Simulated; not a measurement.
**Band gap of cubic perovskite BaSnO₃: levels of theory against measurement**

Reference value: 2.95 eV (measured, temperature not stated, no zero-point or thermal correction, indirect, from the absorption edge of a single crystal; as tabulated in Kim et al. (2012), arXiv:1207.0764).

What do LDA+SOC, PBE+SOC, PBEsol+SOC, r²SCAN+SOC, HSE06+SOC give, and how far is each from the reference?


| level (code) | value (eV) | difference (eV) |
|---|---|---|
| LDA+SOC | 0.83 (indirect) | -2.12 |
| PBE+SOC | 1.01 (indirect) | -1.94 |
| PBEsol+SOC | 0.91 (indirect) | -2.04 |
| r²SCAN+SOC | 1.71 (indirect) | -1.24 |
| HSE06+SOC | 2.66 (indirect) | -0.29 |

The best agreement in this table is that of HSE06+SOC (-0.29 eV). Farthest off: LDA+SOC (-2.12 eV). Of these only HSE06+SOC lands within 0.5 eV. All 5 levels lie below the reference.

Semilocal Kohn–Sham gaps run low as a rule, and all computed values are for a static lattice, while measured ones hold electron–phonon shifts unless said otherwise.  Values are at the measured cell. Cutoffs and k meshes differ between the levels. The program's density-functional and Hartree–Fock values are scalar-relativistic unless marked +SOC, with PAW data made under PBE.

Differences are worked out from the printed values.

The program is a quantum-chemistry and plane-wave code.
